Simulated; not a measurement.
**How well does each level of theory give the band gap of chalcopyrite AgInS₂?**

Reference value: 1.87 eV (measured, temperature not stated, not corrected to a static lattice, direct or pseudo-direct at Γ; as tabulated in Ghosh et al. (2024), arXiv:2401.16805).

Problem. What do LDA, PBEsol, r²SCAN, r²SCAN+rVV10 give, and how far is each from the reference?

Solution. 
```csv
level (code),value (eV),cell (Å³/atom),difference (eV)
LDA,0.19,23.05,-1.68
PBEsol,0.26,23.85,-1.61
r²SCAN,0.82,24.62,-1.05
r²SCAN+rVV10,0.78,24.24,-1.09
```

Closest of the ranked levels: r²SCAN (-1.05 eV). Among them LDA (-1.68 eV) misses by most. No level tried lands within 0.3 eV. Even the nearest is off by 1.05 eV. All 4 levels lie below the reference.

Semilocal Kohn–Sham gaps run low as a rule, and all computed gaps are for a static lattice, while measured ones hold electron–phonon shifts unless said otherwise. Levels without +SOC have no spin–orbit coupling; where heavier elements are present it shifts gaps, mostly down, and can invert bands.  Each level is taken at its own relaxed cell. Cutoffs differ between the levels. The program's density-functional and Hartree–Fock values are scalar-relativistic unless marked +SOC, with PAW data made under PBE.

Differences are worked out from the printed values.

The program is a first-principles code.
